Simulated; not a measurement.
InAs (zinc blende, space group No. 216), DFT-PBE with PAW potentials, all energies at zero smearing, with the estimated change up to a 700 eV cutoff added, with one set of potentials and settings (totals compare only within such a set). Cell of 2 atoms (1 As, 1 In): -10454.471 eV.

| element | reference phase | E (eV/atom) |
|---|---|---|
| As | R-3m, 2 atoms in the cell | -4856.1377 |
| In | I4/mmm, 1 atoms in the cell | -5597.8481 |

Formation energy per atom, worked out: (-10454.471 − 1×(-4856.1377) − 1×(-5597.8481))/2 = -0.243 eV/atom (-23 kJ per mol of atoms), at 0 K, without zero-point energy or fitted corrections.

Measured, for comparison: ΔH_f (eV/atom) -0.31 [room temperature; 298 K; as given in Yubo Zhang, Daniil A. Kitchaev, Julia Yang et al., npj Computational Materials (2018), doi:10.1038/s41524-018-0065-z] against -0.24. The calculation is for a static lattice.

Space group F-43m (zinc blende). The PBE relaxation kept the symmetry of its start. The references are the lowest solids computed at this level, not always the standard phases.

Potentials: the later of the program's two PAW sets.
